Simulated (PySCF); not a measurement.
# Working out the ionisation energy of Al

Al [Ne] 3s2 3p1 (2P) → Al⁺ [Ne] 3s2 (1S). Computed with PySCF 2.14 in dyall-acv3z, with the spin-free X2C one-electron Hamiltonian (Gaussian nucleus). Frozen: 1s2; the 18 highest virtual orbitals dropped. Energies in hartree (1 hartree = 27.21139 eV):

| part | Al (lower) | Al⁺ (upper) |
| --- | --- | --- |
| UHF | -242.317423 | -242.111640 |
| CCSD correlation | -0.343995 | -0.332473 |
| (T) | -0.005006 | -0.004040 |

Problem. What does Hartree-Fock give?

Solution. (-242.111640) − (-242.317423) = 0.205783 hartree = 5.600 eV.

Problem. What do CCSD and CCSD(T) give?

Solution. The CCSD correlation energies differ by 0.011522 hartree = 0.314 eV and the triples by 0.000966 hartree = 0.026 eV, so CCSD gives 5.914 eV and CCSD(T) 5.940 eV.

Measured between the centres of the two terms (NIST): 5.977 eV, so CCSD(T) (valence and next inner shell) is off by -0.037 eV.

What remains against the reference includes basis incompleteness, the frozen core and higher excitations.
